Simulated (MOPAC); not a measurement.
Input file for MOPAC: PM7 on C3H8 (SMILES CCC).

```
PM7 1SCF PRECISE CHARGE=0 THREADS=1
C3H8

C     -0.30207460 1    -1.27334397 1     3.86099489 1
C     -0.02327285 1     0.09187224 1     4.48446587 1
C      0.33719039 1     1.15368579 1     3.44865886 1
H     -0.53397079 1    -2.02435793 1     4.61802858 1
H     -1.15357518 1    -1.22635463 1     3.17698160 1
H      0.56741078 1    -1.63489992 1     3.30272201 1
H      0.78903071 1     0.00064619 1     5.21125454 1
H     -0.90225473 1     0.41702091 1     5.04817537 1
H      0.51862622 1     2.12338354 1     3.91535285 1
H      1.24419831 1     0.87651418 1     2.90401551 1
H     -0.46447143 1     1.27867699 1     2.71715278 1
```

It printed:

```
*******************************************************************************
 **                                                                           **
 **                              MOPAC v23.2.5                                **
 **                                                                           **
 *******************************************************************************
 ** MOPAC's Digital Object Identifier: https://doi.org/10.5281/zenodo.6511958 **
 **                                                                           **
 ** Please cite the open-source release paper for use of this MOPAC version:  **
 ** J. E. Moussa and J. J. P. Stewart (2026)                                  **
 ** MOPAC: An open-source semiempirical molecular orbital program             **
 ** J. Open Source Softw., 11(119), 8025, https://doi.org/10.21105/joss.08025 **
 *******************************************************************************

                              PM7 CALCULATION RESULTS

 *******************************************************************************
 *  PM7        - The PM7 Hamiltonian to be used
 *
 *
 *
 *                 CHARGE ON SYSTEM = 0
 *
 *
 *
 *  PRECISE    - TIGHTER CRITERIA TO BE USED
 *  1SCF       - DO 1 SCF AND THEN STOP
 *  THREADS=1  - MULTI-THREADING NOT USED
 *  T=         - A TIME OF 172800.0 SECONDS REQUESTED
 *  DUMP=N     - RESTART FILE WRITTEN EVERY 7200.0 SECONDS REQUESTED
 *******************************************************************************
PM7 1SCF PRECISE CHARGE=0 THREADS=1
 C3H8

   ATOM   CHEMICAL          X               Y               Z
  NUMBER   SYMBOL      (ANGSTROMS)     (ANGSTROMS)     (ANGSTROMS)

     1       C         -0.30207460  *  -1.27334397  *   3.86099489  *
     2       C         -0.02327285  *   0.09187224  *   4.48446587  *
     3       C          0.33719039  *   1.15368579  *   3.44865886  *
     4       H         -0.53397079  *  -2.02435793  *   4.61802858  *
     5       H         -1.15357518  *  -1.22635463  *   3.17698160  *
     6       H          0.56741078  *  -1.63489992  *   3.30272201  *
     7       H          0.78903071  *   0.00064619  *   5.21125454  *
     8       H         -0.90225473  *   0.41702091  *   5.04817537  *
     9       H          0.51862622  *   2.12338354  *   3.91535285  *
    10       H          1.24419831  *   0.87651418  *   2.90401551  *
    11       H         -0.46447143  *   1.27867699  *   2.71715278  *



          CARTESIAN COORDINATES

    NO.       ATOM           X           Y           Z

     1         C         -0.3021     -1.2733      3.8610
     2         C         -0.0233      0.0919      4.4845
     3         C          0.3372      1.1537      3.4487
     4         H         -0.5340     -2.0244      4.6180
     5         H         -1.1536     -1.2264      3.1770
     6         H          0.5674     -1.6349      3.3027
     7         H          0.7890      0.0006      5.2113
     8         H         -0.9023      0.4170      5.0482
     9         H          0.5186      2.1234      3.9154
    10         H          1.2442      0.8765      2.9040
    11         H         -0.4645      1.2787      2.7172

 General Reference for PM7:
 "Optimization of Parameters for Semiempirical Methods VI: More Modifications to the
 NDDO Approximations and Re-optimization of Parameters", J. J. P. Stewart, J. Mol. Mod., 1:32, 19 (2013)
 https://link.springer.com/article/10.1007/s00894-012-1667-x

           Empirical Formula: C3 H8  =    11 atoms



      MOLECULAR POINT GROUP   :   C2v


      RHF CALCULATION, NO. OF DOUBLY OCCUPIED LEVELS = 10


 -------------------------------------------------------------------------------
 PM7 1SCF PRECISE CHARGE=0 THREADS=1
 C3H8



     1SCF WAS SPECIFIED, SO BFGS WAS NOT USED
     SCF FIELD WAS ACHIEVED


                              PM7 CALCULATION
                                                       MOPAC v23.2.5 Linux




          FINAL HEAT OF FORMATION =        -22.83833 KCAL/MOL =     -95.55559 KJ/MOL


          COSMO AREA              =         96.13 SQUARE ANGSTROMS
          COSMO VOLUME            =         78.72 CUBIC ANGSTROMS

          IONIZATION POTENTIAL    =         11.424166 EV
          HOMO LUMO ENERGIES (EV) =        -11.424  4.320
          NO. OF FILLED LEVELS    =         10
          MOLECULAR WEIGHT        =         44.0962         POINT GROUP:  C2v

          MOLECULAR DIMENSIONS (Angstroms)

            Atom       Atom       Distance
            H     9    H     4     4.33653
            H     8    H    10     2.77581
            H     5    H     7     2.72963


          SCF CALCULATIONS        =          1





   ATOM   CHEMICAL          X               Y               Z
  NUMBER   SYMBOL      (ANGSTROMS)     (ANGSTROMS)     (ANGSTROMS)

     1       C         -0.30207460  *  -1.27334397  *   3.86099489  *
     2       C         -0.02327285  *   0.09187224  *   4.48446587  *
     3       C          0.33719039  *   1.15368579  *   3.44865886  *
     4       H         -0.53397079  *  -2.02435793  *   4.61802858  *
     5       H         -1.15357518  *  -1.22635463  *   3.17698160  *
     6       H          0.56741078  *  -1.63489992  *   3.30272201  *
     7       H          0.78903071  *   0.00064619  *   5.21125454  *
     8       H         -0.90225473  *   0.41702091  *   5.04817537  *
     9       H          0.51862622  *   2.12338354  *   3.91535285  *
    10       H          1.24419831  *   0.87651418  *   2.90401551  *
    11       H         -0.46447143  *   1.27867699  *   2.71715278  *

                             CARTESIAN COORDINATES

   1    C       -0.302074600    -1.273343970     3.860994890
   2    C       -0.023272850     0.091872240     4.484465870
   3    C        0.337190390     1.153685790     3.448658860
   4    H       -0.533970790    -2.024357930     4.618028580
   5    H       -1.153575180    -1.226354630     3.176981600
   6    H        0.567410780    -1.634899920     3.302722010
   7    H        0.789030710     0.000646190     5.211254540
   8    H       -0.902254730     0.417020910     5.048175370
   9    H        0.518626220     2.123383540     3.915352850
  10    H        1.244198310     0.876514180     2.904015510
  11    H       -0.464471430     1.278676990     2.717152780


           Empirical Formula: C3 H8  =    11 atoms



      MOLECULAR POINT GROUP   :   C2v


                  EIGENVALUES
 -28.28431 -23.89464 -20.17637 -15.90162 -15.12262 -13.91266 -13.21576 -12.10535
 -11.90887 -11.42417   4.32014   4.60193   5.56427   5.91165   5.95491   5.97965
   6.27435   6.75522   7.07967   7.14786


              NET ATOMIC CHARGES AND DIPOLE CONTRIBUTIONS

  ATOM NO.   TYPE          CHARGE      No. of ELECS.   s-Pop       p-Pop
    1          C          -0.439155        4.4392     1.05077     3.38838
    2          C          -0.231304        4.2313     1.04614     3.18517
    3          C          -0.438777        4.4388     1.05060     3.38818
    4          H           0.138913        0.8611     0.86109
    5          H           0.142494        0.8575     0.85751
    6          H           0.142767        0.8572     0.85723
    7          H           0.130387        0.8696     0.86961
    8          H           0.130410        0.8696     0.86959
    9          H           0.139226        0.8608     0.86077
   10          H           0.142360        0.8576     0.85764
   11          H           0.142679        0.8573     0.85732
 DIPOLE           X         Y         Z       TOTAL
 POINT-CHG.     0.004    -0.002     0.018     0.018
 HYBRID         0.004    -0.018    -0.066     0.069
 SUM            0.008    -0.019    -0.048     0.053


          ATOMIC ORBITAL ELECTRON POPULATIONS

     Atom    s        px        py        pz
    1  C   1.05077   1.16842   1.06553   1.15443
    2  C   1.04614   1.14462   0.98637   1.05417
    3  C   1.05060   1.16695   1.10424   1.11698
    4  H   0.86109
    5  H   0.85751
    6  H   0.85723
    7  H   0.86961
    8  H   0.86959
    9  H   0.86077
   10  H   0.85764
   11  H   0.85732

 **********************
 *                    *
 * JOB ENDED NORMALLY *
 *                    *
 **********************




 == MOPAC DONE ==
```

The run finished.

Cost: very roughly 0.020 core-seconds.
